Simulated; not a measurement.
# The cluster P₃−: a short trajectory

What does the cluster P₃− do in its first 15 fs with a Langevin thermostat, with the temperature set to 500 K?

Computed with an electronic-structure code, Gaussian basis. Level: revPBE/6-31G*.

### 1 The geometry

An earlier PBE-D4 in a triple-zeta def2 set relaxation fixed the geometry.

3 atoms, charge -1, spin multiplicity 1.

Atoms are counted from 1 here; the program's logs count them from 0.

Bond lengths: P1–P2 1.964 Å, P2–P3 1.964 Å. Angles: P1–P2–P3 180.0°.

### 2 Dynamics

in.yaml reads:

```yaml
crystal:
  periodic: [false, false, false]
  atoms:
    - {symbol: P, position_ang: [0.170229, 0.481539, 1.896698]}
    - {symbol: P, position_ang: [0.000096, -0.000002, -0.000008]}
    - {symbol: P, position_ang: [-0.170325, -0.481538, -1.896689]}
basis:
  gaussian: {orbitals: "6-31G*"}
total_charge: -1
hamiltonian: {xc: {name: revPBE}}
md: {timestep: 1 fs, n_steps: 15, ensemble: nvt_langevin, temperature: 500, initial_velocities: maxwell_boltzmann, friction: 0.01, seed: 746}
scf: {omitted_lower_state_checks: [starts]}
```

Launch:

```sh
dft run in.yaml --threads 4 --pin off --events-out ev --progress --plain --max-ram 3916MiB
```

Standard output:

```text
Functional definition: revPBE
  name "revPBE"
  cite "Zhang & Yang, Phys. Rev. Lett. 80, 890 (1998) doi:10.1103/PhysRevLett.80.890"
  cite "Perdew, Burke & Ernzerhof, Phys. Rev. Lett. 77, 3865 (1996) doi:10.1103/PhysRevLett.77.3865"
  parameter kappa = 1.245
  parameter beta = 0.06672455060314922
  exchange = pbe_x(kappa = kappa, mu = beta*pi^2/3)
  correlation = pbe_c(beta = beta)
these checks for a lower state are left out or cut short: starts
618 factors; their error is unknown
mean field evaluation 1: about -27858.9144 eV, gradient 2.0e1 eV
mean field evaluation 2: about -27851.9374 eV, gradient 4.9e1 eV
mean field evaluation 4: about -27860.3097 eV, gradient 1.0e0 eV
mean field evaluation 8: about -27860.2906 eV, gradient 5.3e-3 eV
mean field -27860.29057971 eV, -1023.8467944213 hartree, gradient 4.9e-5 eV, S^2 0.000000; 0 other end points of the search recorded, 0 dependent functions left out
the calculation of the forces begins
reference -27860.29061559 eV, -1023.8467957397 hartree; 23, 23 occupied and 34, 34 virtual orbitals, 618 factors
md step     0: t =     0.00 fs  T =   333.3 K  F+E_penalty+E_count = -27860.29057971 eV  E_kin = 0.129260 eV  (22 SCF iters)
these checks for a lower state are left out or cut short: starts, cluster_reference, orbital_swaps, neighbouring_geometries, increment
618 factors; their error is unknown
mean field evaluation 16: about -27860.3077 eV, gradient 4.6e-4 eV
mean field -27860.28506864 eV, -1023.8465918929 hartree, gradient 8.8e-6 eV, S^2 0.000000; 0 other end points of the search recorded, 0 dependent functions left out
the calculation of the forces begins
reference -27860.28510450 eV, -1023.8465932108 hartree; 23, 23 occupied and 34, 34 virtual orbitals, 618 factors
md step     1: t =     1.00 fs  T =   291.8 K  F+E_penalty+E_count = -27860.28506864 eV  E_kin = 0.113169 eV  (28 SCF iters)
these checks for a lower state are left out or cut short: starts, cluster_reference, orbital_swaps, neighbouring_geometries, increment
618 factors; their error is unknown
mean field -27860.27855043 eV, -1023.8463523532 hartree, gradient 8.9e-6 eV, S^2 0.000000; 0 other end points of the search recorded, 0 dependent functions left out
the calculation of the forces begins
reference -27860.27858628 eV, -1023.8463536706 hartree; 23, 23 occupied and 34, 34 virtual orbitals, 618 factors
md step     2: t =     2.00 fs  T =   300.0 K  F+E_penalty+E_count = -27860.27855043 eV  E_kin = 0.116340 eV  (28 SCF iters)
these checks for a lower state are left out or cut short: starts, cluster_reference, orbital_swaps, neighbouring_geometries, increment
618 factors; their error is unknown
mean field evaluation 32: about -27860.2927 eV, gradient 4.4e-4 eV
mean field -27860.27060043 eV, -1023.8460601962 hartree, gradient 9.0e-6 eV, S^2 0.000000; 0 other end points of the search recorded, 0 dependent functions left out
the calculation of the forces begins
reference -27860.27063626 eV, -1023.8460615130 hartree; 23, 23 occupied and 34, 34 virtual orbitals, 618 factors
md step     3: t =     3.00 fs  T =   309.1 K  F+E_penalty+E_count = -27860.27060043 eV  E_kin = 0.119861 eV  (28 SCF iters)
these checks for a lower state are left out or cut short: starts, cluster_reference, orbital_swaps, neighbouring_geometries, increment
618 factors; their error is unknown
mean field -27860.26203309 eV, -1023.8457453521 hartree, gradient 9.1e-6 eV, S^2 0.000000; 0 other end points of the search recorded, 0 dependent functions left out
the calculation of the forces begins
reference -27860.26206890 eV, -1023.8457466683 hartree; 23, 23 occupied and 34, 34 virtual orbitals, 618 factors
md step     4: t =     4.00 fs  T =   295.5 K  F+E_penalty+E_count = -27860.26203309 eV  E_kin = 0.114579 eV  (28 SCF iters)
these checks for a lower state are left out or cut short: starts, cluster_reference, orbital_swaps, neighbouring_geometries, increment
618 factors; their error is unknown
mean field -27860.25457988 eV, -1023.8454714518 hartree, gradient 9.2e-6 eV, S^2 0.000000; 0 other end points of the search recorded, 0 dependent functions left out
the calculation of the forces begins
reference -27860.25461568 eV, -1023.8454727674 hartree; 23, 23 occupied and 34, 34 virtual orbitals, 618 factors
md step     5: t =     5.00 fs  T =   287.7 K  F+E_penalty+E_count = -27860.25457988 eV  E_kin = 0.111577 eV  (28 SCF iters)
these checks for a lower state are left out or cut short: starts, cluster_reference, orbital_swaps, neighbouring_geometries, increment
618 factors; their error is unknown
mean field -27860.24820399 eV, -1023.8452371420 hartree, gradient 9.2e-6 eV, S^2 0.000000; 0 other end points of the search recorded, 0 dependent functions left out
the calculation of the forces begins
reference -27860.24823977 eV, -1023.8452384569 hartree; 23, 23 occupied and 34, 34 virtual orbitals, 618 factors
md step     6: t =     6.00 fs  T =   274.1 K  F+E_penalty+E_count = -27860.24820399 eV  E_kin = 0.106285 eV  (28 SCF iters)
these checks for a lower state are left out or cut short: starts, cluster_reference, orbital_swaps, neighbouring_geometries, increment
618 factors; their error is unknown
mean field evaluation 64: about -27860.2647 eV, gradient 2.4e-4 eV
mean field -27860.24335592 eV, -1023.8450589787 hartree, gradient 9.3e-6 eV, S^2 0.000000; 0 other end points of the search recorded, 0 dependent functions left out
the calculation of the forces begins
reference -27860.24339168 eV, -1023.8450602931 hartree; 23, 23 occupied and 34, 34 virtual orbitals, 618 factors
md step     7: t =     7.00 fs  T =   241.3 K  F+E_penalty+E_count = -27860.24335592 eV  E_kin = 0.093568 eV  (29 SCF iters)
these checks for a lower state are left out or cut short: starts, cluster_reference, orbital_swaps, neighbouring_geometries, increment
618 factors; their error is unknown
mean field -27860.24051862 eV, -1023.8449547102 hartree, gradient 9.3e-6 eV, S^2 0.000000; 0 other end points of the search recorded, 0 dependent functions left out
the calculation of the forces begins
reference -27860.24055437 eV, -1023.8449560239 hartree; 23, 23 occupied and 34, 34 virtual orbitals, 618 factors
md step     8: t =     8.00 fs  T =   230.0 K  F+E_penalty+E_count = -27860.24051862 eV  E_kin = 0.089189 eV  (29 SCF iters)
these checks for a lower state are left out or cut short: starts, cluster_reference, orbital_swaps, neighbouring_geometries, increment
618 factors; their error is unknown
mean field -27860.23897076 eV, -1023.8448978273 hartree, gradient 9.3e-6 eV, S^2 0.000000; 0 other end points of the search recorded, 0 dependent functions left out
the calculation of the forces begins
reference -27860.23900649 eV, -1023.8448991404 hartree; 23, 23 occupied and 34, 34 virtual orbitals, 618 factors
md step     9: t =     9.00 fs  T =   233.9 K  F+E_penalty+E_count = -27860.23897076 eV  E_kin = 0.090708 eV  (29 SCF iters)
these checks for a lower state are left out or cut short: starts, cluster_reference, orbital_swaps, neighbouring_geometries, increment
618 factors; their error is unknown
mean field -27860.23875557 eV, -1023.8448899192 hartree, gradient 9.2e-6 eV, S^2 0.000000; 0 other end points of the search recorded, 0 dependent functions left out
the calculation of the forces begins
reference -27860.23879129 eV, -1023.8448912318 hartree; 23, 23 occupied and 34, 34 virtual orbitals, 618 factors
md step    10: t =    10.00 fs  T =   230.8 K  F+E_penalty+E_count = -27860.23875557 eV  E_kin = 0.089516 eV  (29 SCF iters)
these checks for a lower state are left out or cut short: starts, cluster_reference, orbital_swaps, neighbouring_geometries, increment
618 factors; their error is unknown
mean field evaluation 96: about -27860.2609 eV, gradient 2.4e-4 eV
mean field -27860.23963910 eV, -1023.8449223883 hartree, gradient 9.2e-6 eV, S^2 0.000000; 0 other end points of the search recorded, 0 dependent functions left out
the calculation of the forces begins
reference -27860.23967480 eV, -1023.8449237003 hartree; 23, 23 occupied and 34, 34 virtual orbitals, 618 factors
md step    11: t =    11.00 fs  T =   246.0 K  F+E_penalty+E_count = -27860.23963910 eV  E_kin = 0.095382 eV  (28 SCF iters)
these checks for a lower state are left out or cut short: starts, cluster_reference, orbital_swaps, neighbouring_geometries, increment
618 factors; their error is unknown
mean field -27860.24113481 eV, -1023.8449773546 hartree, gradient 9.1e-6 eV, S^2 0.000000; 0 other end points of the search recorded, 0 dependent functions left out
the calculation of the forces begins
reference -27860.24117049 eV, -1023.8449786659 hartree; 23, 23 occupied and 34, 34 virtual orbitals, 618 factors
md step    12: t =    12.00 fs  T =   276.0 K  F+E_penalty+E_count = -27860.24113481 eV  E_kin = 0.107033 eV  (28 SCF iters)
these checks for a lower state are left out or cut short: starts, cluster_reference, orbital_swaps, neighbouring_geometries, increment
618 factors; their error is unknown
mean field -27860.24266414 eV, -1023.8450335566 hartree, gradient 9.0e-6 eV, S^2 0.000000; 0 other end points of the search recorded, 0 dependent functions left out
the calculation of the forces begins
reference -27860.24269981 eV, -1023.8450348671 hartree; 23, 23 occupied and 34, 34 virtual orbitals, 618 factors
md step    13: t =    13.00 fs  T =   286.3 K  F+E_penalty+E_count = -27860.24266414 eV  E_kin = 0.111034 eV  (29 SCF iters)
these checks for a lower state are left out or cut short: starts, cluster_reference, orbital_swaps, neighbouring_geometries, increment
618 factors; their error is unknown
mean field -27860.24384093 eV, -1023.8450768028 hartree, gradient 9.0e-6 eV, S^2 0.000000; 0 other end points of the search recorded, 0 dependent functions left out
the calculation of the forces begins
reference -27860.24387657 eV, -1023.8450781125 hartree; 23, 23 occupied and 34, 34 virtual orbitals, 618 factors
md step    14: t =    14.00 fs  T =   295.8 K  F+E_penalty+E_count = -27860.24384093 eV  E_kin = 0.114721 eV  (29 SCF iters)
these checks for a lower state are left out or cut short: starts, cluster_reference, orbital_swaps, neighbouring_geometries, increment
618 factors; their error is unknown
mean field evaluation 128: about -27860.2669 eV, gradient 4.4e-4 eV
mean field -27860.24548880 eV, -1023.8451373607 hartree, gradient 9.0e-6 eV, S^2 0.000000; 0 other end points of the search recorded, 0 dependent functions left out
the calculation of the forces begins
reference -27860.24552441 eV, -1023.8451386695 hartree; 23, 23 occupied and 34, 34 virtual orbitals, 618 factors
these checks for a lower state are left out or cut short: starts
618 factors; their error is unknown
mean field -27860.24548880 eV, -1023.8451373607 hartree, gradient 8.9e-6 eV, S^2 0.000000; 0 other end points of the search recorded, 0 dependent functions left out
the calculation of the forces begins
reference -27860.24552441 eV, -1023.8451386695 hartree; 23, 23 occupied and 34, 34 virtual orbitals, 618 factors
md step    15: t =    15.00 fs  T =   330.0 K  F+E_penalty+E_count = -27860.24548880 eV  E_kin = 0.127974 eV  (12 SCF iters)
Total energy: -27860.24552441 eV, -1023.8451386695 hartree
Atom 0 at     0.144027     0.538420     1.854427 Å, force     0.148031     0.341864     1.259041 eV/Å
Atom 1 at     0.066588    -0.014117    -0.005205 Å, force    -0.093600    -0.028963    -0.194474 eV/Å
Atom 2 at    -0.195866    -0.506536    -1.872047 Å, force    -0.054431    -0.312901    -1.064567 eV/Å
Dipole moment:     0.011480    -0.002234     0.005256 e Å
Checks for a lower state left out: starts
```

It took 4.7 s on 4 threads of Arm Neoverse V2, shared host.

### 3 Frames and traces

Step by step, with energies from the first frame:

```tsv
time (fs)	T (K)	potential (meV)	P1–P2 (Å)
0.0	333	0.0	1.964
1.0	292	5.5	1.956
2.0	300	12.0	1.949
3.0	309	20.0	1.942
4.0	295	28.5	1.936
5.0	288	36.0	1.931
6.0	274	42.4	1.928
7.0	241	47.2	1.926
8.0	230	50.1	1.925
9.0	234	51.6	1.925
10.0	231	51.8	1.927
11.0	246	50.9	1.928
12.0	276	49.4	1.931
13.0	286	47.9	1.935
14.0	296	46.7	1.938
15.0	330	45.1	1.942
```

Positions (Å) and forces (eV/Å) at 15.0 fs:

```xyz
3

P     0.144    0.538    1.854    0.148    0.342    1.259
P     0.067   -0.014   -0.005   -0.094   -0.029   -0.194
P    -0.196   -0.507   -1.872   -0.054   -0.313   -1.065
```

### 4 Results

```
                         quantity                          value
                           length             15 steps of 1.0 fs
temperature, first and last frame                     333, 330 K
         temperature, second half  mean 266 K, from 230 to 330 K
           swing of the potential                         52 meV
                   range of P1–P2               1.925 to 1.964 Å
```

The temperature starts at 333 K and ranges from 230 to 333 K; in so small a system it swings widely. The first value differs from the one set because the log counts other degrees of freedom than the draw of velocities did. P1–P2 swings most, by 0.04 Å; no bond breaks. A run of 15 fs gives no averages.
